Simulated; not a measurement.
Question: InAs (zinc blende, F-43m) is relaxed with LDA (plane waves, PAW). What lattice parameters of the conventional cell result?

Answer: a = 6.026 Å.

Question: Is it a metal or does it have a gap at this level?

Answer: No gap at this level.

Measured, for comparison: gap (eV) 0.44 [E0, Γ; static lattice; as given in arXiv:2302.06325] against 0.00 (no spin–orbit coupling); a (Å) 6.047 [static lattice; 0 K; as given in Daniel Mejia-Rodriguez, S. B. Trickey, Physical review. B. (2018), arXiv:1807.09216] against 6.026. The calculation is for a static lattice.

The LDA relaxation kept the symmetry of its start; of distortions, only those at the zone centre were tested. Spin–orbit coupling is left out wherever it is not named.

Potentials: the later of the program's two PAW sets.
